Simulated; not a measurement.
**1T (CdI2-type) ZrS₂: properties by level of theory**

Reference values: lattice constant a 3.662 Å (measured, temperature not stated, not corrected to a static lattice; as tabulated in Björkman (2014), arXiv:1406.2436); lattice parameter c 5.805 Å (measured, temperature not stated, zero-point anharmonic expansion removed (computed with revB86b-DF2); no thermal correction; as tabulated in Björkman (2014), arXiv:1406.2436).

```tsv
level (code)	equilibrium lattice constant a (Å)	c axis length (Å)
r²SCAN	?	?
r²SCAN-D4	3.680	?
HSE06	3.677	6.563
PBE0	3.677	?
```

Task: Complete the blanks.

Result: 
- r²SCAN, equilibrium lattice constant a (Å): 3.691
- r²SCAN, c axis length (Å): 6.097
- r²SCAN-D4, c axis length (Å): 5.933
- PBE0, c axis length (Å): 6.575

Differences from the reference values (errors of the level alone only where the reference is corrected to a static lattice):

| level | lattice constant a (%) | lattice parameter c (%) |
|---|---|---|
| r²SCAN | +0.79 | +5.03 |
| r²SCAN-D4 | +0.49 | +2.20 |
| HSE06 | +0.41 | +13.1 |
| PBE0 | +0.41 | +13.3 |

Nearest: lattice constant a, not ranked (reference at room or unstated temperature); lattice parameter c, not ranked (reference at room or unstated temperature).

Caveats: for a layered or molecular solid the relaxed cell lies over 5 % above the published volume, where the minimum can be shallow (r²SCAN, HSE06, PBE0); the cell comes from a level without a dispersion term, which matters for the spacing of layers, chains or molecules (r²SCAN, HSE06, PBE0). The HSE06 and PBE0 layer spacings are loosely fixed: the relaxed HSE06 cell has 25.62 Å³/atom, where a fit of the pressure puts the minimum at 25.85 Å³/atom, and PBE0 behaves alike, so the small difference in c between these two levels isn't resolved. The program's density-functional and Hartree–Fock values are scalar-relativistic unless marked +SOC, with PAW data made under PBE.

Differences are worked out from the printed values.

The computed numbers hold no vibrational or temperature effects.
